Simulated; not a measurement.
# CHAl (triplet): from Hartree-Fock to the top rungs at distance Al1–H3 = 1.450 Å, 6-31G

How much of the correlation energy of CHAl (triplet) does each wave-function method recover here?

Computed with an electronic-structure code, Gaussian basis. Level: 6-31G, core rule «outside noble gas», up to 6 orbitals frozen.

The runs, in order: UHF; CCSD(T) on ROHF; CCSD(T) on UHF; BCCD(T) on ROHF; CISD; CCSDT(Q) on ROHF; CCSDT(Q) on UHF; CISDTQ; CCSDTQ on ROHF; CCSDTQ on UHF; CASSCF and MRCISD+Q, 4 electrons in 4 orbitals; CASSCF and NEVPT2, 4 electrons in 4 orbitals; CASSCF and MRCISD+Q, 8 electrons in 9 orbitals; CASSCF and NEVPT4(SD), 8 electrons in 9 orbitals; CASSCF and NEVPT2, 8 electrons in 9 orbitals; Full CI.

16 further runs of the same task are left out: 1 for a known fault of the program, 14 that didn't finish, 1 set aside as unsound or not needed.

### 1 The system

The geometry derives from a PBE0/def2-TZVP stationary point (not a proven minimum). One bond is set to the value named and the two fragments are kept rigid.

3 atoms, charge 0, spin multiplicity 3.

Atoms are counted from 1 here; the program's logs count them from 0.

Bond lengths: Al1–C2 1.916 Å, Al1–H3 1.450 Å. Angles: C2–Al1–H3 180.0°.

As a file:

```xyz
3

Al    0.0000    0.0000    0.1554
C     0.0000    0.0000   -1.7608
H     0.0000    0.0000    1.6054
```

In the tables R marks a restricted open-shell determinant and U an unrestricted one; 'pair' is the active space of 4 electrons in 4 orbitals; 'valence' is the active space of 8 electrons in 9 orbitals; energies count from the table's Hartree-Fock row.

### 2 UHF

Input file in.yaml:

```yaml
crystal:
  periodic: [false, false, false]
  atoms:
    - {symbol: Al, position_ang: [0.000000, 0.000000, 0.155400]}
    - {symbol: C, position_ang: [0.000000, 0.000000, -1.760800]}
    - {symbol: H, position_ang: [0.000000, 0.000000, 1.605400]}
basis:
  gaussian: {orbitals: 6-31G}
magnetization: {spin_polarized: true, initial_magnetization: 2}
hamiltonian: {xc: hf}
output: {orbitals: {seedname: orbitals}}
```

Command:

```
$ dft run in.yaml --threads 1 --pin off --events-out ev --progress --plain --max-ram 2393MiB
```

Log:

```text
Functional definition: HF
  name "HF"
  cite "Fock, Z. Phys. 61, 126 (1930) doi:10.1007/BF01340294"
  parent pbe
  exchange = exact_x
  correlation = 0
297 factors; integrals over basis functions are off by at most 1.2e-4 eV
mean field evaluation 1: about -7621.3666 eV, gradient 1.0e1 eV
mean field evaluation 2: about -7621.3687 eV, gradient 1.0e1 eV
mean field evaluation 4: about -7622.2012 eV, gradient 1.1e0 eV
mean field evaluation 8: about -7622.2167 eV, gradient 8.8e-3 eV
mean field evaluation 16: about -7622.1269 eV, gradient 6.9e-1 eV
mean field evaluation 32: about -7622.0503 eV, gradient 2.1e0 eV
mean field evaluation 64: about -7622.1525 eV, gradient 4.6e-1 eV
mean field evaluation 96: about -7622.1485 eV, gradient 2.0e0 eV
mean field evaluation 128: about -7622.3824 eV, gradient 9.3e-1 eV
mean field evaluation 160: about -7622.3189 eV, gradient 1.3e0 eV
mean field -7622.57305577 eV, -280.1243930341 hartree, gradient 7.2e-6 eV, S^2 2.727546; 5 other end points of the search recorded, 0 dependent functions left out
reference -7622.57305577 eV, -280.1243930341 hartree; 11, 9 occupied and 13, 15 virtual orbitals, 297 factors
Total energy: -7622.57305577 eV, -280.1243930341 hartree
```

It took 0.96 s on 1 thread of Arm Neoverse V1, shared host.

From the report: ⟨S²⟩ of the determinant 2.728 (pure triplet: 2.00). The determinant is far from a pure spin state, so its energy mixes those of several spin states (harmless only where they are near-degenerate, as at dissociation).

### 3 CCSD(T) on ROHF

Changes to in.yaml since step 2:

```diff
@@ -8,4 +8,3 @@
   gaussian: {orbitals: 6-31G}
-magnetization: {spin_polarized: true, initial_magnetization: 2}
-hamiltonian: {xc: hf}
-output: {orbitals: {seedname: orbitals}}
+magnetization: {spin_polarized: false, initial_magnetization: 2}
+correlation: {method: ccsd_t, electrons: outside_noble_gas}
```

Launched as before.

Log, cut to the lines that bear on the results:

```text
Functional definition: HF
  name "HF"
  cite "Fock, Z. Phys. 61, 126 (1930) doi:10.1007/BF01340294"
  parent pbe
[...]
297 factors; integrals over basis functions are off by at most 1.2e-4 eV
[...]
mean field -7622.17350729 eV, -280.1097098983 hartree, gradient 3.9e-6 eV, S^2 2.000000; 9 other end points of the search recorded, 0 dependent functions left out
[...]
determinant -7622.17350729 eV, -280.1097098983 hartree, with singles and doubles -7625.31791362 eV, -280.2252646995 hartree
determinant -7621.50230721 eV, -280.0850437502 hartree, with singles and doubles -7625.10270244 eV, -280.2173558344 hartree
determinant -7619.61228448 eV, -280.0155866961 hartree, with singles and doubles -7622.23093749 eV, -280.1118204190 hartree
determinant -7618.96228444 eV, -279.9916996351 hartree, with singles and doubles -7621.83214282 eV, -280.0971649852 hartree
determinant -7622.17350729 eV, -280.1097098983 hartree, with singles and doubles -7625.31924138 eV, -280.2253134939 hartree
determinant -7621.50230721 eV, -280.0850437502 hartree, with singles and doubles -7625.10665128 eV, -280.2175009516 hartree
determinant -7621.34092128 eV, -280.0791129267 hartree, with singles and doubles -7625.10484514 eV, -280.2174345772 hartree
determinant -7621.34092128 eV, -280.0791129267 hartree, with singles and doubles -7625.10998551 eV, -280.2176234823 hartree
unrestricted determinant -7622.57305577 eV, -280.1243930341 hartree, S^2 2.7275
6 core orbitals not correlated: weight in the atoms' cores, before any rotation towards them, 1.000 or more for the frozen orbitals, at most 0.000 for the correlated occupied ones
reference -7622.17350729 eV, -280.1097098983 hartree; 5, 3 occupied and 13, 15 virtual orbitals, 297 factors
second order -2.49060868 eV of doubles, -0.02475033 eV of singles
cycle   1  -3.14573524 eV  change   -1.2e-6 eV  update   3.8e-6
perturbative correction -0.14398401 eV, -0.0052913148 hartree
Total energy: -7625.46322655 eV, -280.2306048511 hartree
```

Run time: 1.4 s. Hardware: 1 thread of Arm Neoverse V1, shared host.

From the report: correlation -3.2897 eV; T1 0.043; largest double amplitude 0.08.

### 4 CCSD(T) on UHF

Changes to in.yaml since step 3:

```diff
@@ -8,3 +8,3 @@
   gaussian: {orbitals: 6-31G}
-magnetization: {spin_polarized: false, initial_magnetization: 2}
+magnetization: {spin_polarized: true, initial_magnetization: 2}
 correlation: {method: ccsd_t, electrons: outside_noble_gas}
```

The command is unchanged.

Log, cut to the lines that bear on the results:

```text
Functional definition: HF
  name "HF"
  cite "Fock, Z. Phys. 61, 126 (1930) doi:10.1007/BF01340294"
  parent pbe
[...]
297 factors; integrals over basis functions are off by at most 1.2e-4 eV
[...]
mean field -7622.57305577 eV, -280.1243930341 hartree, gradient 2.6e-6 eV, S^2 2.727546; 15 other end points of the search recorded, 0 dependent functions left out
determinant -7622.57305577 eV, -280.1243930341 hartree, with singles and doubles -7625.08892088 eV, -280.2168493713 hartree
determinant -7622.21668048 eV, -280.1112964835 hartree, with singles and doubles -7625.31810967 eV, -280.2252719043 hartree
determinant -7622.18250610 eV, -280.1100405982 hartree, with singles and doubles -7625.28296774 eV, -280.2239804621 hartree
determinant -7619.90886564 eV, -280.0264858527 hartree, with singles and doubles -7622.28239413 eV, -280.1137114159 hartree
[...]
determinant -7619.15196963 eV, -279.9986704373 hartree, with singles and doubles -7622.17535212 eV, -280.1097776945 hartree
determinant -7622.57305577 eV, -280.1243930341 hartree, with singles and doubles -7625.13671783 eV, -280.2186058771 hartree
determinant -7622.21668048 eV, -280.1112964835 hartree, with singles and doubles -7625.32065463 eV, -280.2253654296 hartree
determinant -7622.18250610 eV, -280.1100405982 hartree, with singles and doubles -7625.31974700 eV, -280.2253320750 hartree
6 core orbitals not correlated: weight in the atoms' cores, before any rotation towards them, 1.000 or more for the frozen orbitals, at most 0.000 for the correlated occupied ones
reference -7622.21668048 eV, -280.1112964835 hartree; 5, 3 occupied and 13, 15 virtual orbitals, 297 factors
second order -2.46137618 eV of doubles, -0.00000000 eV of singles
cycle   1  -3.10397493 eV  change   -7.8e-7 eV  update   3.7e-6
perturbative correction -0.14288421 eV, -0.0052508980 hartree
Total energy: -7625.46353962 eV, -280.2306163562 hartree
```

Wall time 2.1 s (1 thread of Arm Neoverse V1, shared host).

From the report: ⟨S²⟩ of the determinant 2.014 (pure triplet: 2.00); correlation -3.2469 eV; T1 0.046; largest double amplitude 0.08.

### 5 BCCD(T) on ROHF

Changes to in.yaml since step 4:

```diff
@@ -8,3 +8,3 @@
   gaussian: {orbitals: 6-31G}
-magnetization: {spin_polarized: true, initial_magnetization: 2}
-correlation: {method: ccsd_t, electrons: outside_noble_gas}
+magnetization: {spin_polarized: false, initial_magnetization: 2}
+correlation: {method: bccd_t, electrons: outside_noble_gas}
```

Same command.

Log, cut to the lines that bear on the results:

```text
Functional definition: HF
  name "HF"
  cite "Fock, Z. Phys. 61, 126 (1930) doi:10.1007/BF01340294"
  parent pbe
[...]
297 factors; integrals over basis functions are off by at most 1.2e-4 eV
[...]
mean field -7622.17350729 eV, -280.1097098983 hartree, gradient 3.9e-6 eV, S^2 2.000000; 9 other end points of the search recorded, 0 dependent functions left out
[...]
determinant -7622.17350729 eV, -280.1097098983 hartree, with singles and doubles -7625.31791362 eV, -280.2252646995 hartree
determinant -7621.50230721 eV, -280.0850437502 hartree, with singles and doubles -7625.10270244 eV, -280.2173558344 hartree
determinant -7619.61228448 eV, -280.0155866961 hartree, with singles and doubles -7622.23093749 eV, -280.1118204190 hartree
determinant -7618.96228444 eV, -279.9916996351 hartree, with singles and doubles -7621.83214282 eV, -280.0971649852 hartree
[...]
determinant -7621.50230721 eV, -280.0850437502 hartree, with singles and doubles -7625.10665128 eV, -280.2175009516 hartree
determinant -7621.34092128 eV, -280.0791129267 hartree, with singles and doubles -7625.10484514 eV, -280.2174345772 hartree
determinant -7621.34092128 eV, -280.0791129267 hartree, with singles and doubles -7625.10998551 eV, -280.2176234823 hartree
unrestricted determinant -7622.57305577 eV, -280.1243930341 hartree, S^2 2.7275
6 core orbitals not correlated: weight in the atoms' cores, before any rotation towards them, 1.000 or more for the frozen orbitals, at most 0.000 for the correlated occupied ones
reference -7622.17350729 eV, -280.1097098983 hartree; 5, 3 occupied and 13, 15 virtual orbitals, 297 factors
second order -2.49060868 eV of doubles, -0.02475033 eV of singles
cycle   1  -3.11260129 eV  change    3.3e-2 eV  update   3.0e-2
[...]
cycle  12  -3.11107645 eV  change    5.3e-7 eV  update   6.1e-6
perturbative correction -0.16644885 eV, -0.0061168824 hartree
Total energy: -7625.45103260 eV, -280.2301567317 hartree
```

Wall time 1.6 s (1 thread of Arm Neoverse V1, shared host).

From the report: correlation -3.2775 eV; largest double amplitude 0.08.

### 6 CISD

Changes to in.yaml since step 5:

```diff
@@ -9,2 +9,2 @@
 magnetization: {spin_polarized: false, initial_magnetization: 2}
-correlation: {method: bccd_t, electrons: outside_noble_gas}
+correlation: {active_space: {ras: {orbitals: [3, 2, 13], electrons: 8, max_holes: 2, max_particles: 2}, fixed_orbitals: true}}
```

Launched as before.

Log:

```text
Functional definition: HF
  name "HF"
  cite "Fock, Z. Phys. 61, 126 (1930) doi:10.1007/BF01340294"
  parent pbe
  exchange = exact_x
  correlation = 0
297 factors; integrals over basis functions are off by at most 1.2e-4 eV
mean field evaluation 1: about -7621.5912 eV, gradient 1.1e1 eV
mean field evaluation 2: about -7621.5932 eV, gradient 1.1e1 eV
mean field evaluation 4: about -7622.1239 eV, gradient 3.4e0 eV
mean field evaluation 8: about -7622.1732 eV, gradient 1.2e-1 eV
mean field evaluation 16: about -7621.5015 eV, gradient 1.9e-1 eV
mean field evaluation 32: about -7622.1688 eV, gradient 7.3e-1 eV
mean field -7622.17350729 eV, -280.1097098983 hartree, gradient 3.9e-6 eV, S^2 2.000000; 7 other end points of the search recorded, 0 dependent functions left out
reference -7622.17350729 eV, -280.1097098983 hartree; 11, 9 occupied and 13, 15 virtual orbitals, 297 factors
state -7625.17427939 eV, -280.2199862390 hartree
Total energy: -7625.17427939 eV, -280.2199862390 hartree
```

Wall time 0.78 s (1 thread of Arm Neoverse V1, shared host).

From the report: 3,908 determinants.

### 7 CCSDT(Q) on ROHF

Changes to in.yaml since step 6:

```diff
@@ -9,2 +9,2 @@
 magnetization: {spin_polarized: false, initial_magnetization: 2}
-correlation: {active_space: {ras: {orbitals: [3, 2, 13], electrons: 8, max_holes: 2, max_particles: 2}, fixed_orbitals: true}}
+correlation: {method: ccsdt_q, electrons: outside_noble_gas}
```

Launched as before.

Log, cut to the lines that bear on the results:

```text
Functional definition: HF
  name "HF"
  cite "Fock, Z. Phys. 61, 126 (1930) doi:10.1007/BF01340294"
  parent pbe
[...]
499 factors; integrals over basis functions are off by at most 2.0e-7 eV
[...]
mean field -7622.17363787 eV, -280.1097146968 hartree, gradient 4.2e-6 eV, S^2 2.000000; 9 other end points of the search recorded, 0 dependent functions left out
[...]
determinant -7622.17363787 eV, -280.1097146968 hartree, with singles and doubles -7625.31806022 eV, -280.2252700869 hartree
determinant -7621.50243933 eV, -280.0850486055 hartree, with singles and doubles -7625.10284229 eV, -280.2173609737 hartree
determinant -7619.61242613 eV, -280.0155919014 hartree, with singles and doubles -7622.23060273 eV, -280.1118081169 hartree
determinant -7618.96242570 eV, -279.9917048263 hartree, with singles and doubles -7621.83181086 eV, -280.0971527860 hartree
[...]
determinant -7621.50243933 eV, -280.0850486055 hartree, with singles and doubles -7625.10679048 eV, -280.2175060670 hartree
determinant -7621.34105048 eV, -280.0791176747 hartree, with singles and doubles -7625.10498799 eV, -280.2174398268 hartree
determinant -7621.34105048 eV, -280.0791176747 hartree, with singles and doubles -7625.11012724 eV, -280.2176286907 hartree
unrestricted determinant -7622.57318886 eV, -280.1243979250 hartree, S^2 2.7275
6 core orbitals not correlated: weight in the atoms' cores, before any rotation towards them, 1.000 or more for the frozen orbitals, at most 0.000 for the correlated occupied ones
reference -7622.17363787 eV, -280.1097146968 hartree; 5, 3 occupied and 13, 15 virtual orbitals, 499 factors
second order -2.49063131 eV of doubles, -0.02474984 eV of singles
cycle   1  -2.83733960 eV  change   -3.2e-1 eV  update   1.1e-1
[...]
cycle  22  -3.33533168 eV  change   -3.7e-7 eV  update   4.5e-7
perturbative correction -0.01408381 eV, -0.0005175704 hartree
Total energy: -7625.52305335 eV, -280.2328034456 hartree
```

It took 4.2 s on 1 thread of Arm Neoverse V1, shared host.

From the report: correlation -3.3494 eV; T1 0.041; largest double amplitude 0.10.

### 8 CCSDT(Q) on UHF

Changes to in.yaml since step 7:

```diff
@@ -8,3 +8,3 @@
   gaussian: {orbitals: 6-31G}
-magnetization: {spin_polarized: false, initial_magnetization: 2}
+magnetization: {spin_polarized: true, initial_magnetization: 2}
 correlation: {method: ccsdt_q, electrons: outside_noble_gas}
```

Launched as before.

Log, cut to the lines that bear on the results:

```text
Functional definition: HF
  name "HF"
  cite "Fock, Z. Phys. 61, 126 (1930) doi:10.1007/BF01340294"
  parent pbe
[...]
499 factors; integrals over basis functions are off by at most 2.0e-7 eV
[...]
mean field -7622.57318886 eV, -280.1243979250 hartree, gradient 2.9e-6 eV, S^2 2.727547; 15 other end points of the search recorded, 0 dependent functions left out
determinant -7622.57318886 eV, -280.1243979250 hartree, with singles and doubles -7625.08906234 eV, -280.2168545701 hartree
determinant -7622.21680983 eV, -280.1113012372 hartree, with singles and doubles -7625.31825508 eV, -280.2252772479 hartree
determinant -7622.18263505 eV, -280.1100453371 hartree, with singles and doubles -7625.28309462 eV, -280.2239851249 hartree
determinant -7619.90901916 eV, -280.0264914943 hartree, with singles and doubles -7622.28257918 eV, -280.1137182163 hartree
[...]
determinant -7622.57318886 eV, -280.1243979250 hartree, with singles and doubles -7625.13685925 eV, -280.2186110742 hartree
determinant -7622.21680983 eV, -280.1113012372 hartree, with singles and doubles -7625.32080102 eV, -280.2253708096 hartree
determinant -7622.18263505 eV, -280.1100453371 hartree, with singles and doubles -7625.31989253 eV, -280.2253374232 hartree
6 core orbitals not correlated: weight in the atoms' cores, before any rotation towards them, 1.000 or more for the frozen orbitals, at most 0.000 for the correlated occupied ones
reference -7622.21680983 eV, -280.1113012372 hartree; 5, 3 occupied and 13, 15 virtual orbitals, 499 factors
second order -2.46140173 eV of doubles, -0.00000000 eV of singles
cycle   1  -2.77894438 eV  change   -3.2e-1 eV  update   1.1e-1
[...]
cycle  22  -3.29292718 eV  change   -2.1e-7 eV  update   6.3e-7
perturbative correction -0.01752481 eV, -0.0006440248 hartree
Total energy: -7625.52726182 eV, -280.2329581039 hartree
```

Run time: 4.8 s. Hardware: 1 thread of Arm Neoverse V1, shared host.

From the report: ⟨S²⟩ of the determinant 2.014 (pure triplet: 2.00); correlation -3.3105 eV; T1 0.044; largest double amplitude 0.10.

### 9 CISDTQ

Changes to in.yaml since step 8:

```diff
@@ -8,3 +8,3 @@
   gaussian: {orbitals: 6-31G}
-magnetization: {spin_polarized: true, initial_magnetization: 2}
-correlation: {method: ccsdt_q, electrons: outside_noble_gas}
+magnetization: {spin_polarized: false, initial_magnetization: 2}
+correlation: {active_space: {ras: {orbitals: [3, 2, 13], electrons: 8, max_holes: 4, max_particles: 4}, fixed_orbitals: true}}
```

The command is unchanged.

Log:

```text
Functional definition: HF
  name "HF"
  cite "Fock, Z. Phys. 61, 126 (1930) doi:10.1007/BF01340294"
  parent pbe
  exchange = exact_x
  correlation = 0
297 factors; integrals over basis functions are off by at most 1.2e-4 eV
mean field evaluation 1: about -7621.5912 eV, gradient 1.1e1 eV
mean field evaluation 2: about -7621.5932 eV, gradient 1.1e1 eV
mean field evaluation 4: about -7622.1239 eV, gradient 3.4e0 eV
mean field evaluation 8: about -7622.1732 eV, gradient 1.2e-1 eV
mean field evaluation 16: about -7621.5015 eV, gradient 1.9e-1 eV
mean field evaluation 32: about -7622.1688 eV, gradient 7.3e-1 eV
mean field -7622.17350729 eV, -280.1097098983 hartree, gradient 3.9e-6 eV, S^2 2.000000; 7 other end points of the search recorded, 0 dependent functions left out
reference -7622.17350729 eV, -280.1097098983 hartree; 11, 9 occupied and 13, 15 virtual orbitals, 297 factors
state -7625.51264366 eV, -280.2324208964 hartree
Total energy: -7625.51264366 eV, -280.2324208964 hartree
```

It took 4.7 s on 1 thread of Arm Neoverse V1, shared host.

From the report: 276,300 determinants.

### 10 CCSDTQ on ROHF

Changes to in.yaml since step 9:

```diff
@@ -9,2 +9,2 @@
 magnetization: {spin_polarized: false, initial_magnetization: 2}
-correlation: {active_space: {ras: {orbitals: [3, 2, 13], electrons: 8, max_holes: 4, max_particles: 4}, fixed_orbitals: true}}
+correlation: {method: ccsdtq, electrons: outside_noble_gas}
```

Same command.

Log, cut to the lines that bear on the results:

```text
Functional definition: HF
  name "HF"
  cite "Fock, Z. Phys. 61, 126 (1930) doi:10.1007/BF01340294"
  parent pbe
[...]
499 factors; integrals over basis functions are off by at most 2.0e-7 eV
[...]
mean field -7622.17363787 eV, -280.1097146968 hartree, gradient 4.2e-6 eV, S^2 2.000000; 9 other end points of the search recorded, 0 dependent functions left out
[...]
determinant -7622.17363787 eV, -280.1097146968 hartree, with singles and doubles -7625.31806022 eV, -280.2252700869 hartree
determinant -7621.50243933 eV, -280.0850486055 hartree, with singles and doubles -7625.10284229 eV, -280.2173609737 hartree
determinant -7619.61242613 eV, -280.0155919014 hartree, with singles and doubles -7622.23060273 eV, -280.1118081169 hartree
determinant -7618.96242570 eV, -279.9917048263 hartree, with singles and doubles -7621.83181086 eV, -280.0971527860 hartree
determinant -7622.17363787 eV, -280.1097146968 hartree, with singles and doubles -7625.31938731 eV, -280.2253188564 hartree
determinant -7621.50243933 eV, -280.0850486055 hartree, with singles and doubles -7625.10679048 eV, -280.2175060670 hartree
determinant -7621.34105048 eV, -280.0791176747 hartree, with singles and doubles -7625.10498799 eV, -280.2174398268 hartree
determinant -7621.34105048 eV, -280.0791176747 hartree, with singles and doubles -7625.11012724 eV, -280.2176286907 hartree
unrestricted determinant -7622.57318886 eV, -280.1243979250 hartree, S^2 2.7275
6 core orbitals not correlated: weight in the atoms' cores, before any rotation towards them, 1.000 or more for the frozen orbitals, at most 0.000 for the correlated occupied ones
reference -7622.17363787 eV, -280.1097146968 hartree; 5, 3 occupied and 13, 15 virtual orbitals, 499 factors
second order -2.49063131 eV of doubles, -0.02474984 eV of singles
cycle   1  -2.83733960 eV  change   -3.2e-1 eV  update   1.1e-1
[...]
cycle  23  -3.34960253 eV  change   -4.5e-7 eV  update   5.0e-7
Total energy: -7625.52324040 eV, -280.2328103195 hartree
```

It took 27 s on 1 thread of Arm Neoverse V1, shared host.

From the report: correlation -3.3496 eV; T1 0.040; largest double amplitude 0.10.

(Continued in part 2 of 2.)
